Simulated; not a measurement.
CuI (zinc blende, F-43m), PBE (plane waves, PAW), all energies at zero smearing, with the estimated change up to a 700 eV cutoff added, with one set of potentials and settings (totals compare only within such a set). Cell of 2 atoms (1 I, 1 Cu): -14138.371 eV.

```
element             reference phase  E (eV/atom)
-------  --------------------------  -----------
I         Cmce, 4 atoms in the cell   -7512.9095
Cu       Fm-3m, 1 atoms in the cell   -6625.1757
```

Formation energy per atom, worked out: (-14138.371 − 1×(-7512.9095) − 1×(-6625.1757))/2 = -0.143 eV/atom (-14 kJ per mol of atoms), at 0 K, without zero-point energy or fitted corrections.

Measured, for comparison: ΔH_f (eV/atom) -0.35 [room temperature; 298 K; as given in Amanda Wang, Ryan Kingsbury, Matthew McDermott et al., Scientific Reports (2021), doi:10.1038/s41598-021-94550-5] against -0.14. The calculation is for a static lattice.

The cell was relaxed with PBE under the symmetry of its start. The run is not spin-polarised. The references are the lowest solids computed at this level, not always the standard phases. Scalar-relativistic: spin–orbit coupling is off unless named, which matters more the heavier the elements.

Potentials: the later of the program's two PAW sets.
